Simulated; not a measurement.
## CaCl2 (Pnnm, No. 58)

All values below come from r²SCAN (PAW).

Numerical settings: plane-wave cutoff 500 eV, 6×6×10 k mesh (along the axes of the cell as run), Fermi–Dirac smearing 0.05 eV, scalar-relativistic PAW data made under PBE.

Cell: relaxed at this level.

```
Quantity                               Value
---------------  ---------------------------
volume per atom                28.09 Å³/atom
band gap         6.02 eV (on the SCF k mesh)
```

Measured, for comparison: band gap 6.9 eV (temperature not stated, not corrected to a static lattice; as tabulated in Aguado et al. (1999), arXiv:cond-mat/9901145). Computed (rounded) less measured: band gap -0.88 eV.

Static lattice: no zero-point or thermal effects.
